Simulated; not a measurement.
# SiN (doublet): the correlation ladder at distance Si1–N2 = 1.375 Å, cc-pVDZ, part 2 of 2

Gaussian basis; cc-pVDZ, core rule «outside noble gas», up to 6 orbitals frozen. Earlier steps stand in the parts before.

## (8) CCSDT(Q) on UHF

Contents of in.yaml:

```yaml
crystal:
  periodic: [false, false, false]
  atoms:
    - {symbol: Si, position_ang: [0.000000, 0.000000, 0.000000]}
    - {symbol: N, position_ang: [0.000000, 0.000000, 1.375000]}
basis:
  gaussian: {orbitals: cc-pVDZ}
magnetization: {spin_polarized: true, initial_magnetization: 1}
correlation: {method: ccsdt_q, electrons: outside_noble_gas}
```

Started as:

```
dft run in.yaml --threads 1 --pin off --events-out ev --progress --plain --max-ram 2393MiB
```

Log:

```text
Functional definition: HF
  name "HF"
  cite "Fock, Z. Phys. 61, 126 (1930) doi:10.1007/BF01340294"
  parent pbe
  exchange = exact_x
  correlation = 0
576 factors; integrals over basis functions are off by at most 1.9e-7 eV
mean field evaluation 1: about -9333.1037 eV, gradient 3.2e1 eV
mean field evaluation 2: about -9333.1101 eV, gradient 3.2e1 eV
mean field evaluation 4: about -9338.7319 eV, gradient 3.3e0 eV
mean field evaluation 8: about -9339.3928 eV, gradient 4.1e-1 eV
mean field evaluation 16: about -9331.0233 eV, gradient 3.9e1 eV
mean field evaluation 32: about -9338.7870 eV, gradient 8.1e-1 eV
mean field evaluation 64: about -9339.2507 eV, gradient 3.6e0 eV
mean field evaluation 96: about -9338.7222 eV, gradient 2.6e-1 eV
mean field evaluation 128: about -9333.8967 eV, gradient 7.7e-4 eV
mean field evaluation 160: about -9334.4100 eV, gradient 5.5e-2 eV
mean field evaluation 192: about -9334.4615 eV, gradient 1.3e-1 eV
mean field evaluation 224: about -9334.4110 eV, gradient 4.3e-4 eV
mean field evaluation 256: about -9336.1449 eV, gradient 1.0e1 eV
mean field evaluation 288: about -9333.8912 eV, gradient 1.3e-1 eV
mean field evaluation 320: about -9331.7581 eV, gradient 8.1e-1 eV
mean field evaluation 352: about -9332.8897 eV, gradient 4.3e0 eV
mean field evaluation 384: about -9332.7260 eV, gradient 3.8e-4 eV
mean field evaluation 416: about -9338.7166 eV, gradient 4.4e-2 eV
mean field evaluation 448: about -9338.7518 eV, gradient 2.5e0 eV
mean field evaluation 480: about -9334.0548 eV, gradient 3.9e0 eV
mean field -9339.40117032 eV, -343.2166625358 hartree, gradient 8.9e-6 eV, S^2 0.840374; 7 other end points of the search recorded, 0 dependent functions left out
determinant -9339.40117032 eV, -343.2166625358 hartree, with singles and doubles -9345.67452259 eV, -343.4472039795 hartree
determinant -9338.72424392 eV, -343.1917859493 hartree, with singles and doubles -9344.57022986 eV, -343.4066219701 hartree
6 core orbitals not correlated: weight in the atoms' cores, before any rotation towards them, 1.000 or more for the frozen orbitals, at most 0.000 for the correlated occupied ones
reference -9339.40117032 eV, -343.2166625358 hartree; 5, 4 occupied and 21, 22 virtual orbitals, 576 factors
second order -5.49680526 eV of doubles, -0.00000000 eV of singles
cycle   1  -5.76436483 eV  change   -2.7e-1 eV  update   1.1e-1
cycle   2  -6.15360073 eV  change   -3.9e-1 eV  update   5.8e-2
cycle   3  -6.48650646 eV  change   -3.3e-1 eV  update   4.3e-2
cycle   4  -6.51195291 eV  change   -2.5e-2 eV  update   2.6e-2
cycle   5  -6.55900636 eV  change   -4.7e-2 eV  update   1.9e-2
cycle   6  -6.59731348 eV  change   -3.8e-2 eV  update   9.1e-3
cycle   7  -6.59543150 eV  change    1.9e-3 eV  update   4.2e-3
cycle   8  -6.60035874 eV  change   -4.9e-3 eV  update   2.2e-3
cycle   9  -6.60163212 eV  change   -1.3e-3 eV  update   1.1e-3
cycle  10  -6.60124172 eV  change    3.9e-4 eV  update   6.5e-4
cycle  11  -6.60201030 eV  change   -7.7e-4 eV  update   4.1e-4
cycle  12  -6.60176182 eV  change    2.5e-4 eV  update   1.9e-4
cycle  13  -6.60170289 eV  change    5.9e-5 eV  update   9.0e-5
cycle  14  -6.60175303 eV  change   -5.0e-5 eV  update   4.8e-5
cycle  15  -6.60169664 eV  change    5.6e-5 eV  update   2.7e-5
cycle  16  -6.60169521 eV  change    1.4e-6 eV  update   1.6e-5
cycle  17  -6.60167469 eV  change    2.1e-5 eV  update   1.0e-5
cycle  18  -6.60166918 eV  change    5.5e-6 eV  update   4.1e-6
cycle  19  -6.60167185 eV  change   -2.7e-6 eV  update   2.0e-6
cycle  20  -6.60167281 eV  change   -9.7e-7 eV  update   1.1e-6
cycle  21  -6.60167400 eV  change   -1.2e-6 eV  update   5.3e-7
cycle  22  -6.60167484 eV  change   -8.4e-7 eV  update   2.5e-7
cycle  23  -6.60167516 eV  change   -3.3e-7 eV  update   1.1e-7
perturbative correction -0.04127499 eV, -0.0015168280 hartree
Total energy: -9346.04412048 eV, -343.4607864514 hartree
```

It took 7 s on 1 thread of Arm Neoverse V1, shared host.

From the report: ⟨S²⟩ of the determinant 0.840 (pure doublet: 0.75); correlation -6.6430 eV; T1 0.067; largest double amplitude 0.10.

## (9) CASSCF and MRCISD+Q, 3 electrons in 3 orbitals

Contents of in.yaml:

```yaml
crystal:
  periodic: [false, false, false]
  atoms:
    - {symbol: Si, position_ang: [0.000000, 0.000000, 0.000000]}
    - {symbol: N, position_ang: [0.000000, 0.000000, 1.375000]}
basis:
  gaussian: {orbitals: cc-pVDZ}
magnetization: {spin_polarized: false, initial_magnetization: 1}
correlation: {method: fic_mrcisd_q, electrons: outside_noble_gas, active_space: {window: {electrons: 3, orbitals: 3}}}
```

The command is unchanged.

Log:

```text
Functional definition: HF
  name "HF"
  cite "Fock, Z. Phys. 61, 126 (1930) doi:10.1007/BF01340294"
  parent pbe
  exchange = exact_x
  correlation = 0
321 factors; integrals over basis functions are off by at most 8.7e-4 eV
mean field evaluation 1: about -9332.8447 eV, gradient 4.3e1 eV
mean field evaluation 2: about -9332.8507 eV, gradient 4.3e1 eV
mean field evaluation 4: about -9338.5396 eV, gradient 2.7e0 eV
mean field evaluation 8: about -9339.1008 eV, gradient 1.7e0 eV
mean field evaluation 16: about -9338.1792 eV, gradient 1.4e1 eV
mean field evaluation 32: about -9339.1966 eV, gradient 2.3e-1 eV
mean field evaluation 64: about -9338.6463 eV, gradient 1.2e-6 eV
mean field -9339.19685450 eV, -343.2091540678 hartree, gradient 4.5e-6 eV, S^2 0.750000; 7 other end points of the search recorded, 0 dependent functions left out
reference -9339.19685450 eV, -343.2091540678 hartree; 11, 10 occupied and 21, 22 virtual orbitals, 321 factors
state -9339.74968219 eV, -343.2294701110 hartree
contracted CI cycle   1: correlation 0.00000000 eV, 0.0000000000 hartree, residual 2.02e1 eV
contracted CI cycle   2: correlation -5.10629644 eV, -0.1876529329 hartree, residual 4.28e0 eV
contracted CI cycle   3: correlation -5.42745239 eV, -0.1994551966 hartree, residual 1.55e0 eV
contracted CI cycle   4: correlation -5.47676980 eV, -0.2012675778 hartree, residual 7.24e-1 eV
contracted CI cycle   5: correlation -5.48953327 eV, -0.2017366267 hartree, residual 3.79e-1 eV
contracted CI cycle   6: correlation -5.49312003 eV, -0.2018684379 hartree, residual 1.56e-1 eV
contracted CI cycle   7: correlation -5.49368393 eV, -0.2018891606 hartree, residual 6.04e-2 eV
contracted CI cycle   8: correlation -5.49377072 eV, -0.2018923503 hartree, residual 2.61e-2 eV
contracted CI cycle   9: correlation -5.49378484 eV, -0.2018928689 hartree, residual 9.87e-3 eV
contracted CI cycle  10: correlation -5.49378679 eV, -0.2018929408 hartree, residual 3.44e-3 eV
contracted CI cycle  11: correlation -5.49378703 eV, -0.2018929497 hartree, residual 1.16e-3 eV
contracted CI cycle  12: correlation -5.49378706 eV, -0.2018929506 hartree, residual 3.88e-4 eV
contracted CI cycle  13: correlation -5.49378706 eV, -0.2018929508 hartree, residual 1.34e-4 eV
state -9339.74968219 eV, -343.2294701110 hartree; corrected -9345.90676745 eV, -343.4557388208 hartree
state -9339.53656970 eV, -343.2216383713 hartree
contracted CI cycle   1: correlation 0.00000000 eV, 0.0000000000 hartree, residual 2.07e1 eV
contracted CI cycle   2: correlation -5.24667928 eV, -0.1928119072 hartree, residual 3.67e0 eV
contracted CI cycle   3: correlation -5.50629992 eV, -0.2023527899 hartree, residual 1.35e0 eV
contracted CI cycle   4: correlation -5.54228027 eV, -0.2036750431 hartree, residual 4.33e-1 eV
contracted CI cycle   5: correlation -5.54653580 eV, -0.2038314310 hartree, residual 1.64e-1 eV
contracted CI cycle   6: correlation -5.54712503 eV, -0.2038530847 hartree, residual 5.83e-2 eV
contracted CI cycle   7: correlation -5.54719979 eV, -0.2038558321 hartree, residual 2.21e-2 eV
contracted CI cycle   8: correlation -5.54721059 eV, -0.2038562290 hartree, residual 7.32e-3 eV
contracted CI cycle   9: correlation -5.54721171 eV, -0.2038562705 hartree, residual 2.01e-3 eV
contracted CI cycle  10: correlation -5.54721180 eV, -0.2038562735 hartree, residual 6.48e-4 eV
state -9339.53656970 eV, -343.2216383713 hartree; corrected -9345.65834731 eV, -343.4466095488 hartree
state -9339.74968219 eV, -343.2294701110 hartree; corrected -9345.90676745 eV, -343.4557388208 hartree
Total energy: -9345.90676745 eV, -343.4557388208 hartree
```

It took 1.6 s on 1 thread of Arm Neoverse V1, shared host.

From the report: 5 determinants; active occupations 1.95, 1.00, 0.05.

## (10) CASSCF and NEVPT2, 3 electrons in 3 orbitals

Edit in.yaml of step 9 so:

```diff
@@ -8,2 +8,2 @@
 magnetization: {spin_polarized: false, initial_magnetization: 1}
-correlation: {method: fic_mrcisd_q, electrons: outside_noble_gas, active_space: {window: {electrons: 3, orbitals: 3}}}
+correlation: {method: sc_nevpt2, electrons: outside_noble_gas, active_space: {window: {electrons: 3, orbitals: 3}}}
```

The command is unchanged.

Log:

```text
Functional definition: HF
  name "HF"
  cite "Fock, Z. Phys. 61, 126 (1930) doi:10.1007/BF01340294"
  parent pbe
  exchange = exact_x
  correlation = 0
321 factors; integrals over basis functions are off by at most 8.7e-4 eV
mean field evaluation 1: about -9332.8447 eV, gradient 4.3e1 eV
mean field evaluation 2: about -9332.8507 eV, gradient 4.3e1 eV
mean field evaluation 4: about -9338.5396 eV, gradient 2.7e0 eV
mean field evaluation 8: about -9339.1008 eV, gradient 1.7e0 eV
mean field evaluation 16: about -9338.1792 eV, gradient 1.4e1 eV
mean field evaluation 32: about -9339.1966 eV, gradient 2.3e-1 eV
mean field evaluation 64: about -9338.6463 eV, gradient 1.2e-6 eV
mean field -9339.19685450 eV, -343.2091540678 hartree, gradient 4.5e-6 eV, S^2 0.750000; 7 other end points of the search recorded, 0 dependent functions left out
reference -9339.19685450 eV, -343.2091540678 hartree; 11, 10 occupied and 21, 22 virtual orbitals, 321 factors
state -9339.74968219 eV, -343.2294701110 hartree
state -9339.74968219 eV, -343.2294701110 hartree; corrected -9345.00961207 eV, -343.4227689686 hartree
state -9339.53656970 eV, -343.2216383713 hartree
state -9339.53656970 eV, -343.2216383713 hartree; corrected -9344.82149313 eV, -343.4158557251 hartree
state -9339.74968219 eV, -343.2294701110 hartree; corrected -9345.00961207 eV, -343.4227689686 hartree
Total energy: -9345.00961207 eV, -343.4227689686 hartree
```

Wall time 1.1 s (1 thread of Arm Neoverse V1, shared host).

From the report: 5 determinants; active occupations 1.95, 1.00, 0.05.

## (11) CASSCF and MRCISD+Q, 9 electrons in 8 orbitals

Contents of in.yaml:

```yaml
crystal:
  periodic: [false, false, false]
  atoms:
    - {symbol: Si, position_ang: [0.000000, 0.000000, 0.000000]}
    - {symbol: N, position_ang: [0.000000, 0.000000, 1.375000]}
basis:
  gaussian: {orbitals: cc-pVDZ}
magnetization: {spin_polarized: false, initial_magnetization: 1}
correlation: {method: fic_mrcisd_q, electrons: outside_noble_gas, active_space: {window: {electrons: 9, orbitals: 8}, shells: [{species: "N", l: s, shell: 2}, {species: "N", l: p, shell: 2}, {species: Si, l: s, shell: 3}, {species: Si, l: p, shell: 3}]}}
```

Same command.

Log:

```text
Functional definition: HF
  name "HF"
  cite "Fock, Z. Phys. 61, 126 (1930) doi:10.1007/BF01340294"
  parent pbe
  exchange = exact_x
  correlation = 0
576 factors; integrals over basis functions are off by at most 1.9e-7 eV
mean field evaluation 1: about -9332.8443 eV, gradient 4.3e1 eV
mean field evaluation 2: about -9332.8507 eV, gradient 4.3e1 eV
mean field evaluation 4: about -9338.5398 eV, gradient 2.7e0 eV
mean field evaluation 8: about -9339.1011 eV, gradient 1.7e0 eV
mean field evaluation 16: about -9338.1794 eV, gradient 1.4e1 eV
mean field evaluation 32: about -9339.1967 eV, gradient 2.3e-1 eV
mean field -9339.19699019 eV, -343.2091590545 hartree, gradient 4.7e-6 eV, S^2 0.750000; 7 other end points of the search recorded, 0 dependent functions left out
reference -9339.19699019 eV, -343.2091590545 hartree; 11, 10 occupied and 21, 22 virtual orbitals, 576 factors
state -9342.09654676 eV, -343.3157157931 hartree
contracted CI cycle   1: correlation 0.00000000 eV, 0.0000000000 hartree, residual 1.69e1 eV
contracted CI cycle   2: correlation -3.50612951 eV, -0.1288478830 hartree, residual 3.44e0 eV
contracted CI cycle   3: correlation -3.66043384 eV, -0.1345184625 hartree, residual 8.23e-1 eV
contracted CI cycle   4: correlation -3.66957354 eV, -0.1348543401 hartree, residual 2.15e-1 eV
contracted CI cycle   5: correlation -3.67018585 eV, -0.1348768421 hartree, residual 5.35e-2 eV
contracted CI cycle   6: correlation -3.67022139 eV, -0.1348781482 hartree, residual 1.44e-2 eV
contracted CI cycle   7: correlation -3.67022392 eV, -0.1348782414 hartree, residual 4.03e-3 eV
contracted CI cycle   8: correlation -3.67022412 eV, -0.1348782487 hartree, residual 1.02e-3 eV
state -9342.09654676 eV, -343.3157157931 hartree; corrected -9345.98995036 eV, -343.4587957361 hartree
Total energy: -9345.98995036 eV, -343.4587957361 hartree
Checks for a lower state left out: starts, orbital_swaps
```

It took 3.3 s on 1 thread of Arm Neoverse V1, shared host.

From the report: 1,000 determinants; active occupations 1.99, 1.97, 1.94, 1.94, 1.02, 0.06, 0.06, 0.02.

## (12) CASSCF and NEVPT2, 9 electrons in 8 orbitals

Contents of in.yaml:

```yaml
crystal:
  periodic: [false, false, false]
  atoms:
    - {symbol: Si, position_ang: [0.000000, 0.000000, 0.000000]}
    - {symbol: N, position_ang: [0.000000, 0.000000, 1.375000]}
basis:
  gaussian: {orbitals: cc-pVDZ}
magnetization: {spin_polarized: false, initial_magnetization: 1}
correlation: {method: sc_nevpt2, electrons: outside_noble_gas, active_space: {window: {electrons: 9, orbitals: 8}, shells: [{species: "N", l: s, shell: 2}, {species: "N", l: p, shell: 2}, {species: Si, l: s, shell: 3}, {species: Si, l: p, shell: 3}]}}
```

The command is unchanged.

Log:

```text
Functional definition: HF
  name "HF"
  cite "Fock, Z. Phys. 61, 126 (1930) doi:10.1007/BF01340294"
  parent pbe
  exchange = exact_x
  correlation = 0
576 factors; integrals over basis functions are off by at most 1.9e-7 eV
mean field evaluation 1: about -9332.8443 eV, gradient 4.3e1 eV
mean field evaluation 2: about -9332.8507 eV, gradient 4.3e1 eV
mean field evaluation 4: about -9338.5398 eV, gradient 2.7e0 eV
mean field evaluation 8: about -9339.1011 eV, gradient 1.7e0 eV
mean field evaluation 16: about -9338.1794 eV, gradient 1.4e1 eV
mean field evaluation 32: about -9339.1967 eV, gradient 2.3e-1 eV
mean field -9339.19699019 eV, -343.2091590545 hartree, gradient 4.7e-6 eV, S^2 0.750000; 7 other end points of the search recorded, 0 dependent functions left out
reference -9339.19699019 eV, -343.2091590545 hartree; 11, 10 occupied and 21, 22 virtual orbitals, 576 factors
state -9342.09654676 eV, -343.3157157931 hartree
state -9342.09654676 eV, -343.3157157931 hartree; corrected -9345.13009461 eV, -343.4271966202 hartree
Total energy: -9345.13009461 eV, -343.4271966202 hartree
Checks for a lower state left out: starts, orbital_swaps
```

Wall time 2.5 s (1 thread of Arm Neoverse V1, shared host).

From the report: 1,000 determinants; active occupations 1.99, 1.97, 1.94, 1.94, 1.02, 0.06, 0.06, 0.02.

## (13) How many determinants matter

Natural occupations of the CASSCF valence state about the gap (report; correlated orbitals 1 to 8): 1.988, 1.968, 1.941, 1.941, 1.019, 0.063, 0.063, 0.018. The count of effectively unpaired electrons, Σ n²(2 − n)², is 1.06; a single determinant of this spin has 1.

## (14) The ladder

No level here is safe as a reference; RCCSDT(Q) serves as a yardstick only. Rows without a time come out of other runs: HF, MP2 and CCSD of CCSD(T), CCSDT of CCSDT(Q), CASSCF and MRCISD of the multireference runs. The times of RCCSD(T), UCCSD(T) include forces.

Differences are taken before rounding.

```
          method  energy from the lowest RHF (kcal/mol)  from RCCSDT(Q) (kcal/mol)   time
             RHF                                   0.00                    +157.82       
             UHF                                  -4.71                    +153.11       
            RMP2                                -132.46                     +25.36       
            UMP2                                -131.47                     +26.35       
            CISD                                -137.05                     +20.77  1.5 s
           RCCSD                                -149.53                      +8.29       
           UCCSD                                -149.51                      +8.31       
        RCCSD(T)                                -156.06                      +1.76  1.7 s
        UCCSD(T)                                -155.82                      +2.00  2.2 s
         BCCD(T)                                -156.17                      +1.65  1.3 s
          RCCSDT                                -156.97                      +0.84       
          UCCSDT                                -156.95                      +0.87       
       RCCSDT(Q)                                -157.82                          0    7 s
       UCCSDT(Q)                                -157.90                      -0.08    7 s
     CASSCF pair                                 -12.75                    +145.07       
     NEVPT2 pair                                -134.05                     +23.77  1.1 s
     MRCISD pair                                -139.44                     +18.38       
   MRCISD+Q pair                                -154.73                      +3.08  1.6 s
  CASSCF valence                                 -66.87                     +90.95       
  NEVPT2 valence                                -136.82                     +20.99  2.5 s
  MRCISD valence                                -151.51                      +6.31       
MRCISD+Q valence                                -156.65                      +1.17  3.3 s
```

Among the levels timed on like hardware and quicker than the yardstick, those that no quicker one beats, quickest first: NEVPT2 pair (1.1 s, +23.77 kcal/mol); BCCD(T) (1.3 s, +1.65 kcal/mol); MRCISD+Q valence (3.3 s, +1.17 kcal/mol).

## (15) Results

The summary covers parts 1 to 2.

| quantity | value |
| --- | --- |
| RCCSDT(Q) below the RHF energy | -6.8436 eV |
| RMP2 from RCCSDT(Q) | +25.36 kcal/mol |
| UMP2 from RCCSDT(Q) | +26.35 kcal/mol |
| RCCSD from RCCSDT(Q) | +8.29 kcal/mol |
| RCCSD(T) from RCCSDT(Q) | +1.76 kcal/mol |
| UCCSD(T) from RCCSDT(Q) | +2.00 kcal/mol |
| UCCSDT(Q) from RCCSDT(Q) | -0.08 kcal/mol |
| NEVPT2 pair from RCCSDT(Q) | +23.77 kcal/mol |
| MRCISD+Q pair from RCCSDT(Q) | +3.08 kcal/mol |
| NEVPT2 valence from RCCSDT(Q) | +20.99 kcal/mol |
| T1 diagnostic | 0.065 |
| effectively unpaired electrons | 1.06 |

In words: RCCSD(T) misses by +1.76 kcal/mol, 1.1 % of the correlation energy. The occupations are near whole numbers, but T1 = 0.065 shows that the orbitals relax strongly. Warnings: large T1 diagnostic.
